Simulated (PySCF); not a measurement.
# HCl (hydrogen chloride): CAM-B3LYP/def2-TZVPPD

Aim: the vertical ionisation energy of HCl (hydrogen chloride) at CAM-B3LYP/def2-TZVPPD, from 2 runs. Input form: a Python script.

Program for the calculation: PySCF 2.14.0.

4 further runs of the same task are left out: 4 set aside as unsound or not needed. Runs told in other sessions of the task aren't counted.

**What was measured.**

From NIST CCCBDB; in doubt, as an older value, an estimate or one at odds with other calculations, for the gas: dipole moment 1.08 D.

The results are compared with them further down.

## Step 1: Starting point

HCl: 2 atoms, total charge 0, spin state singlet. SMILES: `Cl`. The coordinates come from a PBE0-D4/def2-TZVP relaxation.

Bond lengths: Cl1–H2 1.279 Å.

## Step 2: The energy at CAM-B3LYP/def2-TZVPPD

The input, mol.xyz:

```xyz
2

Cl     0.546000    -0.178500     0.280800
H     -0.546000     0.178500    -0.280800
```

The input, input.py:

```python
from pyscf import gto, dft

mol = gto.M(
    atom='mol.xyz',
    spin=0,
    charge=0,
    max_memory=1860,
    verbose=4,
    basis='def2-tzvppd',
)

mf = dft.RKS(mol)
mf.xc = 'cam-b3lyp'
mf.grids.level = 5
mf.conv_tol = 1e-10
mf.kernel()
if not mf.converged:
    mf = mf.newton().run(mf.mo_coeff, mf.mo_occ)

e_final = mf.e_tot
print('E(%s) = %.9f' % ('CAM-B3LYP', e_final))
```

Command:

```
OMP_NUM_THREADS=1 python input.py
```

The log of the run:

```text
PySCF version 2.14.0

[INPUT] num. atoms = 2
[INPUT] num. electrons = 18
[INPUT] charge = 0
[INPUT] spin (= nelec alpha-beta = 2S) = 0
[INPUT] symmetry False subgroup None
[INPUT] Mole.unit = angstrom
[INPUT] Symbol           X                Y                Z      unit          X                Y                Z       unit  Magmom
[INPUT]  1 Cl     0.546000000000  -0.178500000000   0.280800000000 AA    1.031790464013  -0.337316113235   0.530635095778 Bohr   0.0
[INPUT]  2 H     -0.546000000000   0.178500000000  -0.280800000000 AA   -1.031790464013   0.337316113235  -0.530635095778 Bohr   0.0

nuclear repulsion = 7.03477695309743
number of shells = 24
number of NR pGTOs = 91
number of NR cGTOs = 68
basis = def2-tzvppd
ecp = {}

******** <class 'pyscf.dft.rks.RKS'> ********
method = RKS
initial guess = minao
damping factor = 0
level_shift factor = 0
DIIS = <class 'pyscf.scf.diis.CDIIS'>
diis_start_cycle = 1
diis_space = 8
diis_damp = 0
SCF conv_tol = 1e-10
SCF conv_tol_grad = None
SCF max_cycles = 50
direct_scf = True
direct_scf_tol = 1e-13
XC library pyscf.dft.libxc version 7.0.0
    S. Lehtola, C. Steigemann, M. J.T. Oliveira, and M. A.L. Marques.,  SoftwareX 7, 1–5 (2018)
XC functionals = cam-b3lyp
    T. Yanai, D. P. Tew, and N. C. Handy.,  Chem. Phys. Lett. 393, 51 (2004)
radial grids:
    Treutler-Ahlrichs [JCP 102, 346 (1995); DOI:10.1063/1.469408] (M4) radial grids

becke partition: Becke, JCP 88, 2547 (1988); DOI:10.1063/1.454033
pruning grids: <function nwchem_prune>
grids dens level: 5
symmetrized grids: False
atomic radii adjust function: <function treutler_atomic_radii_adjust>
small_rho_cutoff = 0
Set gradient conv threshold to 1e-05
Initial guess from minao.
tot grids = 66592
init E= -460.754301218905
  HOMO = -0.412780153511425  LUMO = 0.000164475105165707  gap/eV = 11.23680
cycle= 1 E= -460.819495193474  delta_E= -0.0652  |g|= 0.207  |ddm|= 0.695
  HOMO = -0.374053948831725  LUMO = 0.0147657649392201  gap/eV = 10.58032
cycle= 2 E= -460.827194393466  delta_E= -0.0077  |g|= 0.172  |ddm|= 0.297
  HOMO = -0.401848871446349  LUMO = 0.0201459172293923  gap/eV = 11.48306
cycle= 3 E= -460.833690917215  delta_E= -0.0065  |g|= 0.0137  |ddm|= 0.116
  HOMO = -0.402481116507593  LUMO = 0.0218388900991471  gap/eV = 11.54634
cycle= 4 E= -460.833714546977  delta_E= -2.36e-05  |g|= 0.00207  |ddm|= 0.00553
  HOMO = -0.402413823878767  LUMO = 0.0220275270668182  gap/eV = 11.54964
cycle= 5 E= -460.833717012851  delta_E= -2.47e-06  |g|= 0.000501  |ddm|= 0.00221
  HOMO = -0.402351810276196  LUMO = 0.0220347493374184  gap/eV = 11.54815
cycle= 6 E= -460.833717090987  delta_E= -7.81e-08  |g|= 0.000161  |ddm|= 0.000384
  HOMO = -0.40239028619598  LUMO = 0.0220183686945923  gap/eV = 11.54875
cycle= 7 E= -460.833717097091  delta_E= -6.1e-09  |g|= 2.74e-05  |ddm|= 0.000149
  HOMO = -0.402383436092789  LUMO = 0.0220206949185027  gap/eV = 11.54862
cycle= 8 E= -460.833717097302  delta_E= -2.11e-10  |g|= 3.57e-06  |ddm|= 2.68e-05
  HOMO = -0.402384142165413  LUMO = 0.0220202008484769  gap/eV = 11.54863
cycle= 9 E= -460.833717097307  delta_E= -5.23e-12  |g|= 2.59e-07  |ddm|= 4.72e-06
  HOMO = -0.402384108299251  LUMO = 0.0220202461113495  gap/eV = 11.54863
Extra cycle  E= -460.833717097306  delta_E= 1.08e-12  |g|= 1.16e-07  |ddm|= 4.18e-07
converged SCF energy = -460.833717097306
E(CAM-B3LYP) = -460.833717097
```

It took 4.2 s on 1 thread of Arm Neoverse V1, shared host; peak memory 0.31 GiB.

## Step 3: The doublet cation at the same level

The input, calc.py:

```python
from pyscf import gto, dft

mol = gto.M(
    atom=[
    ('Cl', (0.546000, -0.178500, 0.280800)),
    ('H', (-0.546000, 0.178500, -0.280800)),
],
    verbose=3,
    spin=1,
    basis='def2-tzvppd',
    charge=1,
    max_memory=1860,
)

mf = dft.UKS(mol)
mf.xc = 'cam-b3lyp'
mf.grids.level = 5
mf.conv_tol = 1e-10
mf.kernel()
if not mf.converged:
    mf = mf.newton().run(mf.mo_coeff, mf.mo_occ)

energy = mf.e_tot
print(f'total energy: {energy:.8f} hartree')
```

Command:

```
OMP_NUM_THREADS=1 python calc.py
```

The log of the run:

```text
WARN: HOMO -0.412780153511424 >= LUMO -0.412780153511426

converged SCF energy = -460.364173017493  <S^2> = 0.75373498  2S+1 = 2.0037315
total energy: -460.36417302 hartree
```

Run time: 7.2 s. Hardware: 1 thread of Arm Neoverse V1, shared host; peak memory 0.32 GiB.

## Step 4: Outcome

At CAM-B3LYP/def2-TZVPPD:

| quantity | value |
| --- | --- |
| singlet HCl: total energy | -460.83372 Eh |
| singlet HCl: dipole moment | 1.13 D |
| singlet HCl: HOMO energy | -10.95 eV |
| singlet HCl: LUMO energy | 0.60 eV |
| singlet HCl: HOMO–LUMO gap | 11.55 eV |
| doublet cation: total energy | -460.36417 Eh |
| doublet cation: HOMO energy (highest over α and β) | -20.89 eV |
| doublet cation: LUMO energy (lowest over α and β) | -14.67 eV |
| doublet cation: ⟨S²⟩ | 0.754 |
| vertical ionisation energy (to the doublet cation) | 12.777 eV |

In words: Removing an electron at fixed nuclei costs 12.78 eV (295 kcal/mol). The negative HOMO energy of the first species, 10.95 eV, lies 1.83 eV below that difference. At CAM-B3LYP/def2-TZVPPD: The measured dipole moment is 1.08 D (NIST CCCBDB; in doubt, as an older value, an estimate or one at odds with other calculations); the computed value is 0.05 D (4 %) too high.
